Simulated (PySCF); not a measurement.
# C3HF3: NMR shifts at several levels of theory

How much do the NMR shifts of C3HF3 (`C#CC(F)(F)F`) depend on the level of theory, and what does each level cost?

Programs: PySCF 2.14.0, with density-fitted response routines of our own. Each step states its level of theory. These are calculated values for one molecule in the gas phase, unless marked as measured. Atoms count from 0, in the outputs and in this text.

**Experimental background.**

From G. Saielli, R. Bini, A. Bagno, Computational 19F NMR. 2. Organic compounds, RSC Adv. 2014, ESI (exp. from Berger-Braun-Kalinowski 1994 and Everett 1995): ¹⁹F shift of F3, F4, F5 against CFCl3 (phase not stated) -52.1 ppm.

How close the calculation comes is told below.

### 1 The molecule as given

7 atoms, charge 0, multiplicity 1; geometry from: MMFF94s.

Bonds of the start (Å): C0–C1 1.20, C1–C2 1.46, C2–F3 1.35, C2–F4 1.35, C2–F5 1.35, C0–H6 1.07.

### 2 Geometry optimisation at PBE0-D3(BJ)/def2-SVP

Job settings and geometry (Å):

```
{"job": {"xc": "PBE0", "basis": "def2-SVP", "d3": "d3bj", "grid": 1, "kind": "geom"}, "charge": 0, "multiplicity": 1}
C      1.660389     0.430162    -0.198208
C      0.517033     0.133948     0.026778
C     -0.869426    -0.225245     0.299595
F     -1.195982    -1.384998    -0.313353
F     -1.711768     0.734377    -0.144199
F     -1.074339    -0.381034     1.626663
H      2.674092     0.692790    -0.397685
```

Command:

```sh
$ OMP_NUM_THREADS=1 python probes_run.py task.json out
```

The driver reads the jobs from task.json and runs them one after another.

Standard output:

```text
step   0  E = -413.64001708  max force = 0.019001
step   1  E = -413.64099451  max force = 0.006721
step   2  E = -413.64119341  max force = 0.001522
step   3  E = -413.64122826  max force = 0.000901
step   4  E = -413.64123972  max force = 0.000531
step   5  E = -413.64124253  max force = 0.000399
optimisation converged
```

It took 24 s on 1 thread, shared host.

Along the way:

```tsv
step	energy from step 0 (eV)	largest force component (eV/Å)
0	0.0000	0.9771
1	-0.0266	0.3456
2	-0.0320	0.0783
3	-0.0330	0.0463
4	-0.0333	0.0273
5	-0.0333	0.0205
```

Close pairs (by a distance rule), those that changed most:

```tsv
bond	before (Å)	after (Å)	change (Å)
C2–F5	1.352	1.331	-0.020
C2–F3	1.352	1.331	-0.020
C2–F4	1.352	1.332	-0.020
C1–C2	1.458	1.469	+0.011
C0–H6	1.066	1.076	+0.010
C0–C1	1.202	1.207	+0.004
```

The end geometry stands in the next job.

```tsv
at the end point	value
point group (found at 0.08 Å tolerance)	C3v
rotational constants (GHz, main isotopes)	5.738, 2.878, 2.877
dipole moment (D)	2.22
```

### 3 NMR shieldings: PBE0/STO-3G

Job settings and geometry (Å):

```
{"job": {"kind": "nmr", "xc": "PBE0", "basis": "STO-3G", "pop": true}, "charge": 0, "multiplicity": 1}
C      1.668689     0.473497    -0.118081
C      0.518787     0.148749     0.049604
C     -0.879156    -0.250762     0.258037
F     -1.635471     0.803821     0.555864
F     -0.981647    -1.125055     1.257711
F     -1.383038    -0.820217    -0.834877
H      2.691837     0.769878    -0.268644
```

With the program's defaults for keys left out, this is: GIAO PBE0/STO-3G NMR shielding, non-relativistic, gas phase.

Standard output:

```text
coarse grid: 7136 points
cycle   1  E = -408.0767171169  dE =  1.221e+00  |g| = 7.567e-01  |ddm| = 3.864e+00
cycle   2  E = -408.1129519215  dE = -3.623e-02  |g| = 7.311e-01  |ddm| = 1.856e+00
cycle   3  E = -408.2581175827  dE = -1.452e-01  |g| = 8.388e-02  |ddm| = 8.969e-01
cycle   4  E = -408.2593681167  dE = -1.251e-03  |g| = 5.054e-02  |ddm| = 1.271e-01
cycle   5  E = -408.2600605000  dE = -6.924e-04  |g| = 2.630e-03  |ddm| = 5.006e-02
cycle   6  E = -408.2600633057  dE = -2.806e-06  |g| = 3.826e-04  |ddm| = 5.746e-03
final grid: 73808 points
cycle   7  E = -408.2160618179  dE = -4.631e-06  |g| = 2.018e-03  |ddm| = 8.078e-03
cycle   8  E = -408.2160618282  dE = -1.031e-08  |g| = 2.087e-03  |ddm| = 4.795e-03
cycle   9  E = -408.2160628528  dE = -1.025e-06  |g| = 8.010e-04  |ddm| = 2.681e-03
cycle  10  E = -408.2160630285  dE = -1.757e-07  |g| = 5.715e-05  |ddm| = 8.173e-04
cycle  11  E = -408.2160630295  dE = -1.016e-09  |g| = 7.378e-06  |ddm| = 8.107e-05
cycle  12  E = -408.2160630295  dE = -2.626e-11  |g| = 1.657e-06  |ddm| = 1.793e-05
converged SCF energy = -408.2160630295

GIAO shielding tensors (ppm)
atom      isotropic    diamagn.    paramagn.     s11        s22        s33       span
  0 C      163.653     264.476    -100.823    121.581    121.672    247.707    126.127
  1 C      180.056     265.448     -85.392    122.444    122.468    295.256    172.813
  2 C      143.341     252.537    -109.196    119.609    155.177    155.235     35.626
  3 F      388.595     453.107     -64.511    347.342    402.239    416.205     68.863
  4 F      388.255     452.963     -64.708    347.315    402.051    415.399     68.083
  5 F      388.639     453.380     -64.741    347.506    402.436    415.974     68.468
  6 H       29.727      29.971      -0.244     25.336     25.336     38.510     13.174
```

It took 3 s on 1 thread, shared host.

Shifts follow as δ = σ(reference) − σ, with reference shieldings (ppm) from runs at the same level and on the same kind of geometry: ¹H TMS 32.60, ¹³C TMS 234.7, ¹⁹F CFCl3 304.4. The references are single molecules in the gas phase, so shifts against H2O, NH3, PH3, H3PO4 or CFCl3 are not on the usual liquid scales and can be off by tens of ppm. Atoms listed in one row are averaged.

```tsv
atoms	environment	σ (ppm)	δ (ppm)	measured
C2	CF3 carbon	143.3	91.3	–
C0	terminal alkyne carbon	163.7	71.0	–
C1	alkyne carbon	180.1	54.6	–
H6	hydrogen on a terminal alkyne carbon	29.73	2.88	–
F3, F4, F5	fluorine of a CF3 group	388.5	-84.1	-52.1
```

Sources of the measured values: G. Saielli, R. Bini, A. Bagno, Computational 19F NMR. 2. Organic compounds, RSC Adv. 2014, ESI (exp. from Berger-Braun-Kalinowski 1994 and Everett 1995), against CFCl3.

Charges from the same density, by scheme (e):

```tsv
atoms	Mulliken	IAO	Hirshfeld	ESP fit
C0	-0.10	-0.13	-0.07	-0.19
C1	-0.08	-0.11	-0.10	-0.19
C2	0.35	0.45	0.29	0.64
F3, F4, F5	-0.10	-0.13	-0.07	-0.16
```

Mayer bond orders: C0–C1 2.91, C1–C2 0.95, C2–F3 0.99, C2–F4 0.98, C2–F5 0.99.

### 4 Shielding tensors: PBE0/6-31G

Same as in step 3 but for these lines:

```diff
@@ -1,2 +1,2 @@
-{"job": {"kind": "nmr", "xc": "PBE0", "basis": "STO-3G", "pop": true}, "charge": 0, "multiplicity": 1}
+{"job": {"kind": "nmr", "xc": "PBE0", "basis": "6-31G", "pop": true}, "charge": 0, "multiplicity": 1}
 C      1.668689     0.473497    -0.118081
```

With the program's defaults for keys left out, this is: GIAO PBE0/6-31G NMR shielding, non-relativistic, gas phase.

Standard output:

```text
coarse grid: 7136 points
cycle   1  E = -413.6736304805  dE =  1.179e+00  |g| = 8.925e-01  |ddm| = 3.122e+00
cycle   2  E = -413.5121090463  dE =  1.615e-01  |g| = 1.347e+00  |ddm| = 2.405e+00
cycle   3  E = -413.8360561263  dE = -3.239e-01  |g| = 1.717e-01  |ddm| = 1.284e+00
cycle   4  E = -413.8428721434  dE = -6.816e-03  |g| = 5.402e-02  |ddm| = 2.011e-01
cycle   5  E = -413.8435837875  dE = -7.116e-04  |g| = 1.342e-02  |ddm| = 4.931e-02
cycle   6  E = -413.8436280515  dE = -4.426e-05  |g| = 7.070e-04  |ddm| = 1.403e-02
cycle   7  E = -413.8436281776  dE = -1.261e-07  |g| = 2.182e-04  |ddm| = 1.794e-03
final grid: 73808 points
cycle   8  E = -413.8375989635  dE = -1.397e-05  |g| = 5.806e-03  |ddm| = 2.280e-02
cycle   9  E = -413.8375952790  dE =  3.685e-06  |g| = 7.719e-03  |ddm| = 1.110e-02
cycle  10  E = -413.8376056637  dE = -1.038e-05  |g| = 3.698e-04  |ddm| = 6.318e-03
cycle  11  E = -413.8376057017  dE = -3.800e-08  |g| = 7.189e-05  |ddm| = 5.874e-04
cycle  12  E = -413.8376057023  dE = -5.548e-10  |g| = 5.414e-05  |ddm| = 1.175e-04
cycle  13  E = -413.8376057028  dE = -5.755e-10  |g| = 2.012e-05  |ddm| = 5.524e-05
converged SCF energy = -413.8376057028

GIAO shielding tensors (ppm)
atom      isotropic    diamagn.    paramagn.     s11        s22        s33       span
  0 C      123.995     283.172    -159.178     63.166     63.298    245.520    182.354
  1 C      130.958     268.572    -137.614     46.699     46.784    299.391    252.693
  2 C       81.722     235.548    -153.826     71.670     86.683     86.814     15.144
  3 F      252.297     472.019    -219.722    170.419    239.389    347.082    176.663
  4 F      252.000     471.620    -219.620    170.093    238.564    347.342    177.249
  5 F      252.464     472.818    -220.354    170.747    239.448    347.197    176.450
  6 H       29.866      28.707       1.159     25.807     25.807     37.982     12.176
```

Wall time 5.5 s (1 thread, shared host).

Key values: δ C2 117.8, C0 75.5, C1 68.6, F3 -74.9, H6 2.75 ppm (means over like atoms).

### 5 Nuclear shieldings: PBE0/6-31G*

Same as in step 4 but for these lines:

```diff
@@ -1,2 +1,2 @@
-{"job": {"kind": "nmr", "xc": "PBE0", "basis": "6-31G", "pop": true}, "charge": 0, "multiplicity": 1}
+{"job": {"kind": "nmr", "xc": "PBE0", "basis": "6-31G*", "pop": true}, "charge": 0, "multiplicity": 1}
 C      1.668689     0.473497    -0.118081
```

Level: GIAO PBE0/6-31G* NMR shielding, non-relativistic, gas phase.

Standard output:

```text
coarse grid: 7136 points
cycle   1  E = -413.7949435309  dE =  1.043e+00  |g| = 9.218e-01  |ddm| = 3.181e+00
cycle   2  E = -413.6449843350  dE =  1.500e-01  |g| = 1.352e+00  |ddm| = 1.455e+00
cycle   3  E = -413.9394103831  dE = -2.944e-01  |g| = 1.758e-01  |ddm| = 8.567e-01
cycle   4  E = -413.9460111272  dE = -6.601e-03  |g| = 7.414e-02  |ddm| = 1.943e-01
cycle   5  E = -413.9473409576  dE = -1.330e-03  |g| = 1.464e-02  |ddm| = 5.824e-02
cycle   6  E = -413.9473942707  dE = -5.331e-05  |g| = 2.012e-03  |ddm| = 1.516e-02
cycle   7  E = -413.9473951721  dE = -9.015e-07  |g| = 3.557e-04  |ddm| = 2.141e-03
final grid: 73808 points
cycle   8  E = -413.9409576887  dE = -1.971e-05  |g| = 6.227e-03  |ddm| = 2.027e-02
cycle   9  E = -413.9409532812  dE =  4.407e-06  |g| = 8.407e-03  |ddm| = 9.416e-03
cycle  10  E = -413.9409648853  dE = -1.160e-05  |g| = 5.355e-04  |ddm| = 4.978e-03
cycle  11  E = -413.9409649206  dE = -3.528e-08  |g| = 4.007e-04  |ddm| = 7.002e-04
cycle  12  E = -413.9409649595  dE = -3.889e-08  |g| = 9.098e-05  |ddm| = 3.522e-04
cycle  13  E = -413.9409649615  dE = -2.019e-09  |g| = 1.368e-05  |ddm| = 8.796e-05
cycle  14  E = -413.9409649616  dE = -3.854e-11  |g| = 4.310e-06  |ddm| = 1.407e-05
converged SCF energy = -413.9409649616

GIAO shielding tensors (ppm)
atom      isotropic    diamagn.    paramagn.     s11        s22        s33       span
  0 C      123.324     280.435    -157.111     61.850     61.985    246.138    184.288
  1 C      128.445     257.761    -129.317     43.823     43.913    297.598    253.776
  2 C       82.135     241.413    -159.278     72.344     86.966     87.096     14.752
  3 F      265.485     470.486    -205.001    187.836    255.474    353.144    165.308
  4 F      265.189     470.066    -204.877    187.505    254.703    353.358    165.854
  5 F      265.639     471.343    -205.704    188.174    255.487    353.255    165.081
  6 H       29.665      30.029      -0.364     25.510     25.511     37.976     12.466
```

It took 8.3 s on 1 thread, shared host.

Key values: δ C2 112.0, C0 70.8, C1 65.7, F3 -66.5, H6 2.30 ppm (means over like atoms).

### 6 NMR shieldings: PBE0/6-311+G(2d,p)

Same as in step 5 but for these lines:

```diff
@@ -1,2 +1,2 @@
-{"job": {"kind": "nmr", "xc": "PBE0", "basis": "6-31G*", "pop": true}, "charge": 0, "multiplicity": 1}
+{"job": {"kind": "nmr", "xc": "PBE0", "basis": "6-311+G(2d,p)", "pop": true}, "charge": 0, "multiplicity": 1}
 C      1.668689     0.473497    -0.118081
```

Method: GIAO PBE0/6-311+G(2d,p) NMR shielding, non-relativistic, gas phase.

Standard output:

```text
coarse grid: 7136 points
cycle   1  E = -413.9267984174  dE =  1.060e+00  |g| = 9.161e-01  |ddm| = 7.197e+00
cycle   2  E = -413.7767963025  dE =  1.500e-01  |g| = 1.376e+00  |ddm| = 9.562e+00
cycle   3  E = -414.0616540978  dE = -2.849e-01  |g| = 1.699e-01  |ddm| = 3.412e+00
cycle   4  E = -414.0669013840  dE = -5.247e-03  |g| = 8.926e-02  |ddm| = 3.604e-01
cycle   5  E = -414.0687576063  dE = -1.856e-03  |g| = 1.944e-02  |ddm| = 1.924e-01
cycle   6  E = -414.0688367172  dE = -7.911e-05  |g| = 2.312e-03  |ddm| = 8.791e-02
cycle   7  E = -414.0688379016  dE = -1.184e-06  |g| = 3.407e-04  |ddm| = 7.609e-03
final grid: 73808 points
cycle   8  E = -414.0839141008  dE = -3.967e-05  |g| = 3.415e-03  |ddm| = 2.871e-01
cycle   9  E = -414.0839136244  dE =  4.764e-07  |g| = 4.085e-03  |ddm| = 3.463e-02
cycle  10  E = -414.0839164891  dE = -2.865e-06  |g| = 5.631e-04  |ddm| = 7.917e-03
cycle  11  E = -414.0839165281  dE = -3.901e-08  |g| = 2.254e-04  |ddm| = 2.873e-03
cycle  12  E = -414.0839165342  dE = -6.039e-09  |g| = 1.549e-04  |ddm| = 5.019e-04
cycle  13  E = -414.0839165397  dE = -5.535e-09  |g| = 1.868e-05  |ddm| = 2.305e-04
cycle  14  E = -414.0839165398  dE = -6.708e-11  |g| = 8.472e-06  |ddm| = 3.937e-05
converged SCF energy = -414.0839165398

GIAO shielding tensors (ppm)
atom      isotropic    diamagn.    paramagn.     s11        s22        s33       span
  0 C      107.851     264.522    -156.671     40.783     40.933    241.837    201.055
  1 C      111.200     250.127    -138.927     17.454     17.547    298.600    281.146
  2 C       68.868     238.143    -169.276     59.628     73.411     73.564     13.936
  3 F      236.482     423.505    -187.023    151.487    220.814    337.145    185.658
  4 F      236.201     425.115    -188.914    151.099    220.046    337.458    186.358
  5 F      236.685     423.489    -186.804    151.799    220.926    337.329    185.529
  6 H       29.065      43.945     -14.880     24.645     24.646     37.904     13.259
```

Wall time 19 s (1 thread, shared host).

In short: δ C2 117.6, C0 78.6, C1 75.2, F3 -61.7, H6 2.45 ppm (means over like atoms).

### 7 NMR shieldings: PBE0/def2-SVP

Same as in step 6 but for these lines:

```diff
@@ -1,2 +1,2 @@
-{"job": {"kind": "nmr", "xc": "PBE0", "basis": "6-311+G(2d,p)", "pop": true}, "charge": 0, "multiplicity": 1}
+{"job": {"kind": "nmr", "xc": "PBE0", "basis": "def2-SVP", "pop": true}, "charge": 0, "multiplicity": 1}
 C      1.668689     0.473497    -0.118081
```

Level: GIAO PBE0/def2-SVP NMR shielding, non-relativistic, gas phase.

Standard output:

```text
coarse grid: 7136 points
cycle   1  E = -413.4313261667  dE =  9.967e-01  |g| = 9.161e-01  |ddm| = 3.091e+00
cycle   2  E = -413.2868757591  dE =  1.445e-01  |g| = 1.328e+00  |ddm| = 1.567e+00
cycle   3  E = -413.5740266878  dE = -2.872e-01  |g| = 1.734e-01  |ddm| = 9.297e-01
cycle   4  E = -413.5802287987  dE = -6.202e-03  |g| = 7.844e-02  |ddm| = 1.858e-01
cycle   5  E = -413.5817231061  dE = -1.494e-03  |g| = 1.504e-02  |ddm| = 6.317e-02
cycle   6  E = -413.5817763666  dE = -5.326e-05  |g| = 1.876e-03  |ddm| = 1.525e-02
cycle   7  E = -413.5817772254  dE = -8.588e-07  |g| = 2.555e-04  |ddm| = 2.125e-03
final grid: 73808 points
cycle   8  E = -413.6379732389  dE = -2.036e-05  |g| = 4.801e-03  |ddm| = 1.459e-02
cycle   9  E = -413.6379708698  dE =  2.369e-06  |g| = 6.344e-03  |ddm| = 8.359e-03
cycle  10  E = -413.6379776843  dE = -6.814e-06  |g| = 3.522e-04  |ddm| = 4.410e-03
cycle  11  E = -413.6379777057  dE = -2.143e-08  |g| = 1.940e-04  |ddm| = 4.785e-04
cycle  12  E = -413.6379777121  dE = -6.429e-09  |g| = 1.118e-04  |ddm| = 2.114e-04
cycle  13  E = -413.6379777153  dE = -3.158e-09  |g| = 1.186e-05  |ddm| = 9.300e-05
cycle  14  E = -413.6379777153  dE = -2.569e-11  |g| = 4.879e-06  |ddm| = 1.345e-05
converged SCF energy = -413.6379777153

GIAO shielding tensors (ppm)
atom      isotropic    diamagn.    paramagn.     s11        s22        s33       span
  0 C      119.203     262.287    -143.084     56.498     56.636    244.476    187.978
  1 C      123.776     268.089    -144.313     36.914     37.008    297.405    260.491
  2 C       78.559     239.050    -160.491     68.148     83.691     83.839     15.691
  3 F      265.525     468.577    -203.052    185.376    260.892    350.306    164.929
  4 F      265.253     468.147    -202.895    185.095    260.167    350.496    165.400
  5 F      265.697     469.454    -203.757    185.756    260.944    350.390    164.635
  6 H       29.077      32.733      -3.656     24.623     24.623     37.984     13.361
```

Wall time 8 s (1 thread, shared host).

This run: δ C2 115.2, C0 74.5, C1 69.9, F3 -50.9, H6 2.27 ppm (means over like atoms).

### 8 NMR shieldings: PBE0/def2-TZVP

Same as in step 7 but for these lines:

```diff
@@ -1,2 +1,2 @@
-{"job": {"kind": "nmr", "xc": "PBE0", "basis": "def2-SVP", "pop": true}, "charge": 0, "multiplicity": 1}
+{"job": {"kind": "nmr", "xc": "PBE0", "basis": "def2-TZVP", "pop": true}, "charge": 0, "multiplicity": 1}
 C      1.668689     0.473497    -0.118081
```

With the program's defaults for keys left out, this is: GIAO PBE0/def2-TZVP NMR shielding, non-relativistic, gas phase.

Standard output:

```text
coarse grid: 7136 points
cycle   1  E = -413.9810230565  dE =  1.047e+00  |g| = 9.275e-01  |ddm| = 3.328e+00
cycle   2  E = -413.8289116097  dE =  1.521e-01  |g| = 1.390e+00  |ddm| = 1.519e+00
cycle   3  E = -414.1164224998  dE = -2.875e-01  |g| = 1.725e-01  |ddm| = 8.463e-01
cycle   4  E = -414.1217349107  dE = -5.312e-03  |g| = 9.305e-02  |ddm| = 1.936e-01
cycle   5  E = -414.1237573656  dE = -2.022e-03  |g| = 1.897e-02  |ddm| = 7.776e-02
cycle   6  E = -414.1238341059  dE = -7.674e-05  |g| = 2.432e-03  |ddm| = 1.612e-02
cycle   7  E = -414.1238354017  dE = -1.296e-06  |g| = 3.883e-04  |ddm| = 2.807e-03
final grid: 73808 points
cycle   8  E = -414.1289886855  dE = -6.177e-05  |g| = 3.674e-03  |ddm| = 9.659e-02
cycle   9  E = -414.1289882113  dE =  4.742e-07  |g| = 4.252e-03  |ddm| = 7.426e-03
cycle  10  E = -414.1289912342  dE = -3.023e-06  |g| = 6.255e-04  |ddm| = 3.241e-03
cycle  11  E = -414.1289912834  dE = -4.918e-08  |g| = 1.609e-04  |ddm| = 8.259e-04
cycle  12  E = -414.1289912875  dE = -4.086e-09  |g| = 6.493e-05  |ddm| = 2.034e-04
cycle  13  E = -414.1289912882  dE = -7.258e-10  |g| = 2.851e-05  |ddm| = 7.317e-05
converged SCF energy = -414.1289912882

GIAO shielding tensors (ppm)
atom      isotropic    diamagn.    paramagn.     s11        s22        s33       span
  0 C      108.526     268.363    -159.837     41.614     41.767    242.197    200.583
  1 C      111.150     260.985    -149.834     17.439     17.532    298.480    281.041
  2 C       65.643     239.859    -174.216     55.571     70.603     70.755     15.184
  3 F      238.215     467.586    -229.371    151.069    224.547    339.027    187.958
  4 F      237.910     467.188    -229.278    150.686    223.785    339.259    188.573
  5 F      238.401     468.515    -230.114    151.392    224.640    339.171    187.779
  6 H       29.052      29.478      -0.426     24.632     24.632     37.893     13.261
```

Wall time 24 s (1 thread, shared host).

This run: δ C2 121.0, C0 78.1, C1 75.5, F3 -59.3, H6 2.43 ppm (means over like atoms).

### 9 Run by run: NMR shifts

Shifts (ppm), means over like atoms, with basis size and wall time (the measured row can stand on another reference than the computed rows):

```tsv
run	C2	C0	C1	H6	F3	functions	time
PBE0/STO-3G	91.3	71.0	54.6	2.88	-84.1	31	3 s
PBE0/6-31G	117.8	75.5	68.6	2.75	-74.9	56	5.5 s
PBE0/6-31G*	112.0	70.8	65.7	2.30	-66.5	86	8.3 s
PBE0/6-311+G(2d,p)	117.6	78.6	75.2	2.45	-61.7	168	19 s
PBE0/def2-SVP	115.2	74.5	69.9	2.27	-50.9	89	8 s
PBE0/def2-TZVP	121.0	78.1	75.5	2.43	-59.3	192	24 s
measured	–	–	–	–	-52.1	–	–
```

Measured: G. Saielli, R. Bini, A. Bagno, Computational 19F NMR. 2. Organic compounds, RSC Adv. 2014, ESI (exp. from Berger-Braun-Kalinowski 1994 and Everett 1995).

### 10 Summary of results

```
                                                               quantity                                            value
                                                            point group                                              C3v
                                   rotational constants (main isotopes)                             5.74, 2.88, 2.88 GHz
                                   ¹³C shifts against TMS (PBE0/STO-3G)                             91.3, 71.0, 54.6 ppm
                                    ¹H shifts against TMS (PBE0/STO-3G)                                         2.88 ppm
¹⁹F shifts against CFCl3 (PBE0/STO-3G, means over atoms taken as alike)                                        -84.1 ppm
                               measured, and computed on the same scale                            F3 δ -52.1, -84.1 ppm
                                               range of the shift of F3                               -84.1 to -50.9 ppm
                                          property runs in this session  6, of which 0 failed and 1 gave unsound results
```

What this shows: Single values in the summary come from the first run of each kind that ended normally (PBE0/STO-3G), which need not be the best level. A minimal basis gives no usable values, so read them as a test of settings alone. The optimisation took 5 steps and gained 0.033 eV; among the close pairs (by a distance rule), C2–F5 changed most, from 1.352 to 1.331 Å. No frequency check was run at this level, so the end point may be a saddle. At PBE0/STO-3G: Shielding is most anisotropic at C1 (span 173 ppm, paramagnetic term -85 ppm). The one measured ¹⁹F shift is missed by -32.0 ppm (computed less measured, unscaled). Vibration, temperature and solvent are missing from the calculation, so part of the miss against the measured shifts is not the functional's. Across the 6 runs the shift of F3 (with its like atoms) moves most, between -84.1 (PBE0/STO-3G) and -50.9 ppm (PBE0/def2-SVP). A minimal basis is unusable for shieldings, so that end is no result. For the one measured ¹⁹F shift, PBE0/def2-SVP misses least (1.2 ppm, 8 s) and PBE0/STO-3G most (32.0 ppm, 3 s). One molecule ranks no method: errors cancel, and vibration and temperature are missing from all runs.
